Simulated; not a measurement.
# NHS (singlet): one geometry, many settings at distance N1–S2 = 1.897 Å, part 2 of 2

Gaussian basis; the settings change from run to run.

### Step 6. CCSD(T) on UHF/cc-pVDZ

Input file in.yaml:

```yaml
crystal:
  periodic: [false, false, false]
  atoms:
    - {symbol: N, position_ang: [0.000000, -0.151280, 1.275841]}
    - {symbol: S, position_ang: [0.000000, 0.041653, -0.611322]}
    - {symbol: H, position_ang: [0.000000, 0.777169, 1.718081]}
basis:
  gaussian: {orbitals: cc-pVDZ}
magnetization: {spin_polarized: true, initial_magnetization: 0}
correlation: {method: ccsd_t, electrons: all}
accuracy: high
```

The run is started by

```console
> dft run in.yaml --threads 1 --pin off --events-out ev --progress --plain --max-ram 2393MiB
```

Standard output:

```text
Functional definition: HF
  name "HF"
  cite "Fock, Z. Phys. 61, 126 (1930) doi:10.1007/BF01340294"
  parent pbe
  exchange = exact_x
  correlation = 0
750 factors; integrals over basis functions are off by at most 3.0e-9 eV
mean field evaluation 1: about -12310.1134 eV, gradient 8.9e0 eV
mean field evaluation 2: about -12310.1474 eV, gradient 9.0e0 eV
mean field evaluation 4: about -12310.6389 eV, gradient 3.0e0 eV
mean field evaluation 8: about -12310.7407 eV, gradient 4.2e-1 eV
mean field evaluation 16: about -12310.7535 eV, gradient 4.9e-6 eV
mean field evaluation 32: about -12310.7551 eV, gradient 2.0e-1 eV
mean field evaluation 64: about -12311.6175 eV, gradient 3.5e0 eV
mean field evaluation 96: about -12312.5038 eV, gradient 1.5e-8 eV
mean field evaluation 128: about -12310.7529 eV, gradient 1.3e-1 eV
mean field evaluation 160: about -12304.5474 eV, gradient 2.2e1 eV
mean field evaluation 192: about -12309.6848 eV, gradient 1.6e1 eV
mean field evaluation 224: about -12303.3668 eV, gradient 2.2e1 eV
mean field evaluation 256: about -12312.5057 eV, gradient 6.9e-3 eV
mean field evaluation 288: about -12312.5077 eV, gradient 2.8e-1 eV
mean field evaluation 320: about -12312.5052 eV, gradient 1.1e-1 eV
mean field evaluation 352: about -12312.5004 eV, gradient 7.9e-1 eV
mean field evaluation 384: about -12306.6654 eV, gradient 1.8e1 eV
mean field evaluation 416: about -12312.4461 eV, gradient 6.7e-1 eV
mean field evaluation 448: about -12310.8476 eV, gradient 8.0e-1 eV
mean field evaluation 480: about -12310.7272 eV, gradient 6.9e-1 eV
mean field evaluation 512: about -12310.7826 eV, gradient 8.4e-2 eV
mean field evaluation 544: about -12312.5104 eV, gradient 1.9e-2 eV
mean field evaluation 576: about -12310.1106 eV, gradient 2.3e0 eV
mean field evaluation 608: about -12312.5038 eV, gradient 2.9e-4 eV
mean field evaluation 640: about -12310.0352 eV, gradient 3.4e0 eV
mean field evaluation 672: about -12310.7858 eV, gradient 1.3e-1 eV
mean field evaluation 704: about -12310.7806 eV, gradient 8.4e-2 eV
mean field evaluation 736: about -12308.9585 eV, gradient 4.7e-2 eV
mean field evaluation 768: about -12310.3360 eV, gradient 1.5e1 eV
mean field evaluation 800: about -12307.5915 eV, gradient 7.9e-1 eV
mean field evaluation 832: about -12309.2720 eV, gradient 4.4e0 eV
mean field evaluation 864: about -12308.6487 eV, gradient 1.1e1 eV
mean field evaluation 896: about -12307.6110 eV, gradient 8.9e-2 eV
mean field evaluation 928: about -12312.4761 eV, gradient 5.2e-1 eV
mean field evaluation 960: about -12310.0551 eV, gradient 8.9e-2 eV
mean field evaluation 992: about -12307.5968 eV, gradient 1.1e-2 eV
mean field evaluation 1024: about -12310.7759 eV, gradient 4.6e-1 eV
mean field evaluation 1056: about -12310.7744 eV, gradient 1.7e-1 eV
mean field evaluation 1088: about -12310.7683 eV, gradient 2.8e-1 eV
mean field evaluation 1120: about -12312.2812 eV, gradient 1.8e0 eV
mean field evaluation 1152: about -12312.5057 eV, gradient 3.8e-4 eV
mean field evaluation 1184: about -12312.5017 eV, gradient 1.5e-1 eV
mean field evaluation 1216: about -12310.0557 eV, gradient 9.3e-4 eV
mean field evaluation 1248: about -12309.2405 eV, gradient 4.8e0 eV
mean field evaluation 1280: about -12310.7269 eV, gradient 6.9e-1 eV
mean field evaluation 1312: about -12310.7855 eV, gradient 2.0e-1 eV
mean field evaluation 1344: about -12308.6903 eV, gradient 5.1e0 eV
mean field evaluation 1376: about -12308.9586 eV, gradient 2.7e-4 eV
mean field evaluation 1408: about -12312.5038 eV, gradient 4.5e-3 eV
mean field evaluation 1440: about -12312.4259 eV, gradient 7.5e-1 eV
mean field evaluation 1472: about -12312.5038 eV, gradient 8.5e-4 eV
mean field evaluation 1504: about -12309.9543 eV, gradient 9.7e0 eV
mean field evaluation 1536: about -12310.7878 eV, gradient 1.3e-1 eV
mean field evaluation 1568: about -12310.7840 eV, gradient 1.3e-1 eV
mean field evaluation 1600: about -12310.0555 eV, gradient 4.3e-2 eV
mean field evaluation 1632: about -12310.7775 eV, gradient 1.0e-1 eV
mean field evaluation 1664: about -12310.7535 eV, gradient 2.4e-8 eV
mean field -12312.51207827 eV, -452.4764731558 hartree, gradient 2.9e-8 eV, S^2 1.025702; 24 other end points of the search recorded, 0 dependent functions left out
determinant -12312.51207827 eV, -452.4764731558 hartree, with singles and doubles -12320.38418922 eV, -452.7657678976 hartree
determinant -12312.50570890 eV, -452.4762390859 hartree, with singles and doubles -12320.30616521 eV, -452.7629005681 hartree
determinant -12312.50375313 eV, -452.4761672129 hartree, with singles and doubles -12320.43406233 eV, -452.7676007006 hartree
determinant -12310.75345598 eV, -452.4118449790 hartree, with singles and doubles -12320.48818634 eV, -452.7695897210 hartree
determinant -12310.05565253 eV, -452.3862011750 hartree, with singles and doubles -12317.81316040 eV, -452.6712843312 hartree
determinant -12309.56654883 eV, -452.3682269457 hartree, with singles and doubles -12317.49275976 eV, -452.6595098247 hartree
determinant -12308.56069683 eV, -452.3312625663 hartree, with singles and doubles -12317.78661566 eV, -452.6703088299 hartree
determinant -12312.51207827 eV, -452.4764731558 hartree, with singles and doubles -12320.52157106 eV, -452.7708165869 hartree
determinant -12312.50570890 eV, -452.4762390859 hartree, with singles and doubles -12320.31737873 eV, -452.7633126572 hartree
determinant -12312.50375313 eV, -452.4761672129 hartree, with singles and doubles -12320.52151596 eV, -452.7708145622 hartree
determinant -12310.75345598 eV, -452.4118449790 hartree, with singles and doubles -12320.48832123 eV, -452.7695946784 hartree
reference -12312.51207827 eV, -452.4764731558 hartree; 12, 12 occupied and 25, 25 virtual orbitals, 750 factors
second order -6.80273096 eV of doubles, -0.00000000 eV of singles
cycle   1  -8.00949564 eV  change   -2.9e-6 eV  update   3.9e-6
cycle   2  -8.00949562 eV  change    2.7e-8 eV  update   2.9e-6
cycle   3  -8.00949628 eV  change   -6.7e-7 eV  update   2.2e-6
cycle   4  -8.00949492 eV  change    1.4e-6 eV  update   1.8e-6
cycle   5  -8.00949467 eV  change    2.5e-7 eV  update   1.6e-6
cycle   6  -8.00949384 eV  change    8.3e-7 eV  update   1.4e-6
cycle   7  -8.00949266 eV  change    1.2e-6 eV  update   1.2e-6
cycle   8  -8.00949110 eV  change    1.6e-6 eV  update   1.0e-6
cycle   9  -8.00948988 eV  change    1.2e-6 eV  update   8.1e-7
cycle  10  -8.00948896 eV  change    9.2e-7 eV  update   6.7e-7
cycle  11  -8.00948820 eV  change    7.7e-7 eV  update   5.7e-7
cycle  12  -8.00948755 eV  change    6.5e-7 eV  update   5.0e-7
cycle  13  -8.00948682 eV  change    7.3e-7 eV  update   4.2e-7
cycle  14  -8.00948619 eV  change    6.3e-7 eV  update   3.5e-7
cycle  15  -8.00948572 eV  change    4.7e-7 eV  update   2.7e-7
cycle  16  -8.00948555 eV  change    1.7e-7 eV  update   2.1e-7
cycle  17  -8.00948553 eV  change    2.5e-8 eV  update   1.5e-7
cycle  18  -8.00948550 eV  change    2.7e-8 eV  update   1.1e-7
cycle  19  -8.00948554 eV  change   -4.3e-8 eV  update   9.0e-8
cycle  20  -8.00948558 eV  change   -3.6e-8 eV  update   8.0e-8
cycle  21  -8.00948555 eV  change    2.6e-8 eV  update   6.6e-8
cycle  22  -8.00948512 eV  change    4.3e-7 eV  update   2.2e-7
cycle  23  -8.00948487 eV  change    2.6e-7 eV  update   1.3e-7
cycle  24  -8.00948465 eV  change    2.1e-7 eV  update   8.7e-8
cycle  25  -8.00948451 eV  change    1.4e-7 eV  update   6.2e-8
cycle  26  -8.00948444 eV  change    7.3e-8 eV  update   4.4e-8
cycle  27  -8.00948439 eV  change    4.5e-8 eV  update   3.3e-8
cycle  28  -8.00948435 eV  change    3.9e-8 eV  update   2.5e-8
cycle  29  -8.00948435 eV  change    6.9e-9 eV  update   1.7e-8
cycle  30  -8.00948435 eV  change    2.6e-9 eV  update   1.2e-8
cycle  31  -8.00948435 eV  change   -3.6e-9 eV  update   9.2e-9
cycle  32  -8.00948435 eV  change   -3.3e-9 eV  update   7.2e-9
cycle  33  -8.00948436 eV  change   -9.3e-9 eV  update   5.4e-9
cycle  34  -8.00948437 eV  change   -9.2e-9 eV  update   4.0e-9
cycle  35  -8.00948438 eV  change   -6.4e-9 eV  update   2.6e-9
cycle  36  -8.00948438 eV  change   -1.6e-9 eV  update   1.2e-9
perturbative correction -0.41422871 eV, -0.0152226243 hartree
Total energy: -12320.93579135 eV, -452.7860389020 hartree
```

It took 37 s on 1 thread of Arm Neoverse V2, shared host.

From the report: ⟨S²⟩ of the determinant 1.026 (pure singlet: 0.00); correlation -8.4237 eV; T1 0.124; largest double amplitude 0.18. The determinant is far from a pure spin state, so its energy mixes those of several spin states (harmless only where they are near-degenerate, as at dissociation).

### Step 7. CCSDT(Q) on RHF/cc-pVDZ

in.yaml, as its differences from that of step 6:

```diff
@@ -8,4 +8,4 @@
   gaussian: {orbitals: cc-pVDZ}
-magnetization: {spin_polarized: true, initial_magnetization: 0}
-correlation: {method: ccsd_t, electrons: all}
-accuracy: high
+magnetization: {spin_polarized: false}
+correlation: {method: ccsdt_q, electrons: valence}
+output: {forces: true}
```

Same command.

Standard output:

```text
Functional definition: HF
  name "HF"
  cite "Fock, Z. Phys. 61, 126 (1930) doi:10.1007/BF01340294"
  parent pbe
  exchange = exact_x
  correlation = 0
691 factors; integrals over basis functions are off by at most 1.7e-7 eV
mean field evaluation 1: about -12310.1480 eV, gradient 1.3e1 eV
mean field evaluation 2: about -12310.1499 eV, gradient 1.3e1 eV
mean field evaluation 4: about -12310.6397 eV, gradient 4.2e0 eV
mean field evaluation 8: about -12310.7535 eV, gradient 1.9e-1 eV
mean field evaluation 16: about -12310.7535 eV, gradient 2.5e-6 eV
mean field evaluation 32: about -12310.7535 eV, gradient 1.8e-2 eV
mean field evaluation 64: about -12308.5607 eV, gradient 1.8e-4 eV
mean field evaluation 96: about -12308.5487 eV, gradient 7.2e-1 eV
mean field evaluation 128: about -12308.5526 eV, gradient 5.0e-1 eV
mean field evaluation 160: about -12301.5378 eV, gradient 6.6e-1 eV
mean field evaluation 192: about -12303.8625 eV, gradient 1.0e0 eV
mean field -12310.75345594 eV, -452.4118449773 hartree, gradient 2.6e-6 eV, S^2 0.000000; 6 other end points of the search recorded, 0 dependent functions left out; unrestricted orbitals would lower it
determinant -12310.75345594 eV, -452.4118449773 hartree, with singles and doubles -12320.28739381 eV, -452.7622107318 hartree
determinant -12308.56069678 eV, -452.3312625647 hartree, with singles and doubles -12317.58366941 eV, -452.6628506929 hartree
mean field evaluation 224: about -12310.1151 eV, gradient 8.9e0 eV
mean field evaluation 256: about -12312.5038 eV, gradient 2.3e-4 eV
mean field evaluation 288: about -12312.5018 eV, gradient 9.7e-1 eV
mean field evaluation 320: about -12310.7529 eV, gradient 1.3e-1 eV
mean field evaluation 352: about -12312.4990 eV, gradient 5.1e-1 eV
mean field evaluation 384: about -12308.4726 eV, gradient 2.1e0 eV
mean field evaluation 416: about -12312.5012 eV, gradient 3.5e-1 eV
unrestricted determinant -12312.51207822 eV, -452.4764731540 hartree, S^2 1.0257
6 core orbitals not correlated: weight in the atoms' cores, before any rotation towards them, 1.000 or more for the frozen orbitals, at most 0.000 for the correlated occupied ones
reference -12310.75345594 eV, -452.4118449773 hartree; 6, 6 occupied and 25, 25 virtual orbitals, 691 factors
second order -9.03985527 eV of doubles, -0.00000000 eV of singles
cycle   1  -8.73018291 eV  change   -1.5e-2 eV  update   1.7e-1
cycle   2  -9.45734556 eV  change   -7.3e-1 eV  update   1.0e-1
cycle   3  -10.08037822 eV  change   -6.2e-1 eV  update   5.5e-2
cycle   4  -10.09988812 eV  change   -2.0e-2 eV  update   2.7e-2
cycle   5  -10.06761871 eV  change    3.2e-2 eV  update   1.5e-2
cycle   6  -10.10286083 eV  change   -3.5e-2 eV  update   5.9e-3
cycle   7  -10.10469456 eV  change   -1.8e-3 eV  update   3.1e-3
cycle   8  -10.10423928 eV  change    4.6e-4 eV  update   1.5e-3
cycle   9  -10.10757664 eV  change   -3.3e-3 eV  update   9.1e-4
cycle  10  -10.10677338 eV  change    8.0e-4 eV  update   5.3e-4
cycle  11  -10.10777608 eV  change   -1.0e-3 eV  update   3.7e-4
cycle  12  -10.10798475 eV  change   -2.1e-4 eV  update   2.7e-4
cycle  13  -10.10750912 eV  change    4.8e-4 eV  update   1.4e-4
cycle  14  -10.10753266 eV  change   -2.4e-5 eV  update   6.7e-5
cycle  15  -10.10748202 eV  change    5.1e-5 eV  update   3.7e-5
cycle  16  -10.10744093 eV  change    4.1e-5 eV  update   1.9e-5
cycle  17  -10.10746254 eV  change   -2.2e-5 eV  update   9.0e-6
cycle  18  -10.10746372 eV  change   -1.2e-6 eV  update   4.2e-6
cycle  19  -10.10746224 eV  change    1.5e-6 eV  update   2.2e-6
cycle  20  -10.10746652 eV  change   -4.3e-6 eV  update   1.2e-6
cycle  21  -10.10746751 eV  change   -9.9e-7 eV  update   4.8e-7
cycle  22  -10.10746808 eV  change   -5.7e-7 eV  update   2.7e-7
perturbative correction -0.10607335 eV, -0.0038981238 hartree
WARN: these amplitudes may be one of several solutions (largest doubles amplitude 0.34, level shift 0.97 eV)
the calculation of the forces begins
Total energy: -12320.96699737 eV, -452.7871857020 hartree
Atom 0 at     0.000000    -0.151280     1.275841 Å, force    -0.000000    -1.017902    -3.965350 eV/Å
Atom 1 at     0.000000     0.041653    -0.611322 Å, force     0.000000    -0.014017     4.349078 eV/Å
Atom 2 at     0.000000     0.777169     1.718081 Å, force     0.000000     1.031919    -0.383729 eV/Å
Dipole moment:     0.000000     0.302423     0.052268 e Å
```

It took 42 s on 1 thread of Arm Neoverse V2, shared host; peak memory 0.41 GiB.

From the report: correlation -10.2135 eV; T1 0.048; largest double amplitude 0.34. The report flags that the cluster equations may have other roots.

### Step 8. All runs side by side

 † marks a result that the program doubts.

| level | correlated | functions | energy (eV) | time |
| --- | --- | --- | --- | --- |
| CASCI(2,3)/6-31G (lowest root of an average) |  | 24 | -12308.9658 | 0.3 s |
| CCSD(T)/cc-pVDZ (on PBE orbitals) | outside noble gas | 37 | -12320.7639 | 4.5 s |
| CASSCF(4,5)/cc-pVDZ (excited root 3 of an average) |  | 37 | -12308.4967 | 2.4 s |
| NEVPT4(SD)(2,6)/6-31G † | valence | 24 | -12315.1053 | 4.2 s |
| CCSD(T) on UHF/cc-pVDZ | all | 37 | -12320.9358 | 37 s |
| CCSDT(Q) on RHF/cc-pVDZ † | valence | 37 | -12320.9670 | 42 s |

### Step 9. Outcome

What follows sums up all 2 parts.

| quantity | value |
| --- | --- |
| runs | 6 |
| quickest | CASCI(2,3)/6-31G (lowest root of an average), 0.3 s |
| slowest | CCSDT(Q) on RHF/cc-pVDZ †, 42 s |

**Reading.** Total energies in different bases, with other cores or another treatment of relativity can't be set against each other. CCSDT(Q) on RHF/cc-pVDZ † took 140 times as long as CASCI(2,3)/6-31G (lowest root of an average); the jobs differ in more than the method.
